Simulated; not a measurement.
Na2S (anti-fluorite, space group No. 225), the unnamed program at the LDA level (PAW), all energies at zero smearing, with the estimated change up to a 700 eV cutoff added, with one set of potentials and settings (totals compare only within such a set). Cell of 3 atoms (2 Na, 1 S): -3806.076 eV.

```tsv
element	reference phase	E (eV/atom)
Na	Fm-3m, 1 atoms in the cell	-1466.6103
S	Fddd, 32 atoms in the cell	-869.4931
```

Formation energy per atom, worked out: (-3806.076 − 2×(-1466.6103) − 1×(-869.4931))/3 = -1.121 eV/atom (-108 kJ per mol of atoms), at 0 K, without zero-point energy or fitted corrections.

Measured, for comparison: ΔH_f (eV/atom) -1.26 [room temperature; 298 K; as given in Yubo Zhang, Daniil A. Kitchaev, Julia Yang et al., npj Computational Materials (2018), doi:10.1038/s41524-018-0065-z] against -1.12. The calculation is for a static lattice.

The LDA relaxation kept the symmetry of its start. The references are the lowest solids computed at this level, not always the standard phases.

Potentials: the later of the program's two PAW sets.
